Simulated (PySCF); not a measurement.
# M06-2X/STO-6G run of SO2 (sulfur dioxide)

What is the energy change on altering one bond length of SO2 (sulfur dioxide) at M06-2X/STO-6G? 

The calculation is run with PySCF 2.14.0.

20 further runs of the same task are left out: 9 that didn't finish, 11 set aside as unsound or not needed.

**Experimental background.**

In its ground state SO$_2$ is a bent molecule with two equivalent, short S–O bonds of multiple-bond character, whose motions are a symmetric stretch $\nu_1$, a bend $\nu_2$ and an antisymmetric stretch $\nu_3$.

For the ground state, FTIR absorption of 1000 µL/L SO$_2$ in SF$_6$ at about atmospheric pressure has its characteristic peak at $1360$ cm$^{-1}$ [2]. The source calls this the symmetrical stretch [2], but the position is that of $\nu_3$; $\nu_1$ lies well below it. The monomer in its stable site in solid argon at 10 K has $\nu_3$ at $1355.0$ cm$^{-1}$ [3], and the small difference may come from the matrix.

Most of the values here are for the excited $\tilde{C}\,^1B_2$ state. Its 0–0 origin, from rotationally resolved UV spectra of earlier work, is $42573.450 \pm 0.004$ cm$^{-1}$ (uncertainties for this state are $2\sigma$) [1]. This origin includes the change in zero-point energy, which puts it roughly 700 cm$^{-1}$ below the difference between the potential minima. The same earlier work gives $\nu_2 = 377.483 \pm 0.004$ cm$^{-1}$, and a Coriolis-deperturbed fit based on earlier data gives $\nu_1 = 960.047 \pm 0.019$ cm$^{-1}$ [1].

IR-UV double resonance fluorescence in a supersonic jet places the $\nu_3$ fundamental at $212.576 \pm 0.006$ cm$^{-1}$ and the deperturbed levels $(0,0,3)$ and $(0,0,5)$ at $890.943 \pm 0.011$ and $1595.795 \pm 0.013$ cm$^{-1}$ [1]. The step from one to three quanta is thus 678 cm$^{-1}$, more than three times the fundamental, so no harmonic ladder describes this mode. Combination levels include $(0,1,1)$ at $582.196 \pm 0.010$ cm$^{-1}$, also deperturbed, and $(1,0,1)$ at $1261.311 \pm 0.007$ cm$^{-1}$ [1].

The effective rotational constants of the $\tilde{C}$ zero-point level, again from earlier work, are $A = 1.15050 \pm 0.00009$, $B = 0.34751 \pm 0.00005$ and $C = 0.26537 \pm 0.00004$ cm$^{-1}$ [1]. With one quantum of $\nu_3$ they become $1.1474 \pm 0.0016$, $0.3444 \pm 0.0005$ and $0.2614 \pm 0.0004$ cm$^{-1}$ [1].

In the absorption band between 190 and 220 nm, trace SO$_2$ in SF$_6$ has a peak at $205.79$ nm, located from the common zero of first-derivative spectra taken with an excimer lamp [4]. It is a single vibronic feature and not a vertical excitation energy.

Double ionisation of an effusive jet by $40.81$ eV photons, followed by electron and ion coincidences, yields O$_2^+$ + S$^+$ with an onset at about $35.3$ eV and peak intensity at about $36.2$ eV [5]. The channel arises from dication states in the region of $^3B_1$, $^1B_1$ and $^1B_2$, and its onset is well above the thermodynamic threshold for ground-state products [5].

Sources

[1] "Observation of b$_2$ symmetry vibrational levels of the SO$_2$ $\tilde{\mbox{C}}$ $^1$B$_2$ state: Vibrational level staggering, Coriolis interactions, and rotation-vibration constants" (2016, arXiv:1604.06817)
[2] "Electrochemical and Infrared Absorption Spectroscopy Detection of SF6 Decomposition Products" (2017, doi:10.3390/s17112627)
[3] "Structure and IR Spectroscopic Properties of HNCO Complexes with SO2 Isolated in Solid Argon" (2021, doi:10.3390/molecules26216441)
[4] "Application of Excimer Lamp in Quantitative Detection of SF6 Decomposition Component SO2" (2021, doi:10.3390/s21248165)
[5] "Abiotic molecular oxygen production -- ionic pathway from sulphur dioxide" (2021, arXiv:2108.12672)

The runs below aren't set against these values.

**1. The system as given**

SO2 has 3 atoms, charge 0, and is taken as a singlet. SMILES: `O=S=O`. Geometry: relaxed at GFN2-xTB.

Bond lengths: O1–S2 1.434 Å, S2–O3 1.434 Å. Angles: O1–S2–O3 116.4°.

**2. A single-point energy at M06-2X/STO-6G**

Contents of calc.py:

```python
from pyscf import gto, dft

mol = gto.M(
    atom='''
O   -0.970250   0.629650  -0.459050
S    0.280030   0.371410   0.194090
O    0.690220  -1.001060   0.264960
''',
    max_memory=1860,
    verbose=3,
    basis='sto-6g',
)

ks = dft.RKS(mol)
ks.xc = 'm06-2x'
ks.grids.level = 5
ks.conv_tol = 1e-10
ks.kernel()
if not ks.converged:
    ks = ks.newton().run(ks.mo_coeff, ks.mo_occ)

energy = ks.e_tot
print('Final energy', energy)
```

The run is started by

```bash
$ OMP_NUM_THREADS=1 python calc.py
```

The log of the run:

```text
converged SCF energy = -546.287170401099
Final energy -546.2871704010987
```

It took 3.9 s on 1 thread of Arm Neoverse V1, shared host; peak memory 0.2 GiB.

**3. The distorted shape at the same level**

Contents of run.py:

```python
from pyscf import gto, dft

mol = gto.M(
    atom=[
    ('O', (-1.298409, 1.727651, -0.515747)),
    ('S', (-0.048129, 1.469411, 0.137393)),
    ('O', (0.690220, -1.001060, 0.264960)),
],
    max_memory=1860,
    verbose=3,
    basis='sto-6g',
    charge=0,
)

mf = dft.RKS(mol, xc='m06-2x')
mf.grids.level = 5
mf.conv_tol = 1e-10
mf.kernel()
if not mf.converged:
    mf = mf.newton().run(mf.mo_coeff, mf.mo_occ)

e_final = mf.e_tot
print(f'total energy: {e_final:.8f} hartree')
```

The run is started by

```bash
$ OMP_NUM_THREADS=1 python run.py
```

The log of the run:

```text
SCF not converged.
SCF energy = -546.083907719283
converged SCF energy = -546.114702272518
total energy: -546.11470227 hartree
```

Wall time 28 s (1 thread of Arm Neoverse V1, shared host); peak memory 0.25 GiB.

**4. What came out**

Level: M06-2X/STO-6G.

```
                                                         quantity          value
                                        first shape: total energy  -546.28717 Eh
                                       first shape: dipole moment         1.63 D
                                         first shape: HOMO energy       -5.62 eV
                                         first shape: LUMO energy        1.98 eV
                                       first shape: HOMO–LUMO gap        7.60 eV
                                    distorted shape: total energy  -546.11470 Eh
                                   distorted shape: dipole moment         0.91 D
                                     distorted shape: HOMO energy       -3.40 eV
                                     distorted shape: LUMO energy        0.14 eV
                                   distorted shape: HOMO–LUMO gap        3.54 eV
energy change with the S2–O3 bond stretched from 1.434 to 2.582 Å       4.693 eV
```

What this shows: One bond (distorted shape) is far stretched, which a spin-restricted single reference describes badly; a broken-symmetry solution may lie lower. With the S2–O3 bond stretched from 1.434 to 2.582 Å the energy rises by 4.69 eV (108 kcal/mol). The first shape isn't relaxed at this level, so the change isn't measured from a minimum. A restricted reference can't describe the breaking bond well at this length. The minimal basis adds a large error of its own. Mulliken charges (first shape) run from -0.41 on O1 to +0.82 on S2; they depend strongly on the basis. Mulliken charges (distorted shape) run from -0.31 on O1 to +0.36 on S2; they depend strongly on the basis.
